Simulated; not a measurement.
Rh (fcc (Cu type)): measured values beside static-lattice DFT from the program (plane waves, PAW), each functional on its own relaxed cell.

Basis and source of the measured values:
- a, V: static lattice; 0 K; static lattice: zero-point anharmonic expansion removed; as given in Daniel Mejia-Rodriguez, S. B. Trickey, Physical review. B. (2018), arXiv:1807.09216
- B₀: static lattice; 0 K; corrected for temperature and zero-point phonon effects; as given in H. Levämäki, M. P. J. Punkkinen, K. Kokko et al., Physical Review B (2014), arXiv:1402.3671
- C11, C12, C44: temperature not stated; as given in Michael J. Mehl, Dimitrios A. Papaconstantopoulos, Physical review. B, Condensed matter (1996), arXiv:mtrl-th/9602003

```tsv
quantity	measured	LDA	PBE	PBE+D3(BJ)	PBEsol	r²SCAN	r²SCAN+D4
a (Å)	…	3.754	3.830	3.793	3.780	3.800	3.788
V (Å³/atom)	…	13.23	14.05	13.65	13.50	13.72	13.59
B₀ (GPa)	…	317	257	281	295	–	292
C11 (GPa)	…	499	409	448	468	–	460
C12 (GPa)	…	226	181	198	209	–	208
C44 (GPa)	…	221	183	205	210	–	204
```

Problem. What belongs in the gaps?

Solution. 
- a (Å), measured: 3.794
- V (Å³/atom), measured: 13.65
- B₀ (GPa), measured: 271
- C11 (GPa), measured: 413
- C12 (GPa), measured: 194
- C44 (GPa), measured: 184

Errors where the measurement is reduced to the static lattice: a: LDA -1.1 %, PBE 1.0 %, PBE+D3(BJ) 0.0 %, PBEsol -0.4 %, r²SCAN 0.2 %, r²SCAN+D4 -0.2 %; V: LDA -3.1 %, PBE 2.9 %, PBE+D3(BJ) 0.0 %, PBEsol -1.1 %, r²SCAN 0.5 %, r²SCAN+D4 -0.5 %; B₀: LDA 17.1 %, PBE -5.2 %, PBE+D3(BJ) 3.8 %, PBEsol 9.0 %, r²SCAN+D4 7.7 %.

Where the basis is not the static lattice, differences also hold thermal and zero-point effects, which the calculations leave out.

All cells were relaxed under the symmetry of their starts (and spin orders); stability against distortions was not tested throughout. Named crystals with no word on spin ran without spin polarisation. Scalar-relativistic: spin–orbit coupling is off unless named, which matters more the heavier the elements.

Potentials: the earlier of the program's two PAW sets. The files were generated under PBE; for other functionals the program regenerates the frozen cores, and for LDA and PBEsol the local potential too.

The program is a plane-wave DFT code.
